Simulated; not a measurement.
With the unnamed program at the PBE+D3(BJ) level (PAW), WSe$_{2}$ in the hexagonal phase (P6_3/mmc; W on 2c, Se on 4f) relaxes to a = 3.279 Å, c = 12.782 Å. W has 6 nearest neighbours from 2.53 Å (trigonal prismatic); Se has 3 nearest neighbours from 2.53 Å (trigonal pyramidal). Its formation energy from the elements is -0.56 eV/atom, with no fitted shifts.

It is gapped at this level: 0.87 eV (indirect). The valence maximum lies at Γ and the conduction minimum on the K–Γ line, 46 % of the way from K (6 equivalent valleys). Gap from PBE+D3(BJ) with spin–orbit coupling: 0.79 eV. Electrons at the band edge weigh 0.40, 0.44, 0.51 mₑ (principal values). The hole mass is 0.70, 0.70, 1.3 mₑ (principal values).

An equation-of-state fit gives a bulk modulus of 47.4 GPa.

Measured, for comparison: gap (eV) 1.20 [bulk 2H; room temperature; as given in Carlos M. O. Bastos, Rafael Besse, Juarez L. F. Da Silva et al., Physical Review Materials (2019), arXiv:1903.08112] against 0.87 (0.79 with spin–orbit coupling); a (Å) 3.282 [room temperature; 300 K; as given in arXiv:1605.07067] against 3.279; c (Å) 12.960 [room temperature; 300 K; as given in arXiv:1605.07067] against 12.782. The calculation is for a static lattice.

The cell was relaxed with PBE+D3(BJ) under the symmetry of its start. The run is not spin-polarised. The references are the lowest solids computed at this level, not always the standard phases. Spin–orbit coupling is left out wherever it is not named.

Potentials: the earlier of the program's two PAW sets.
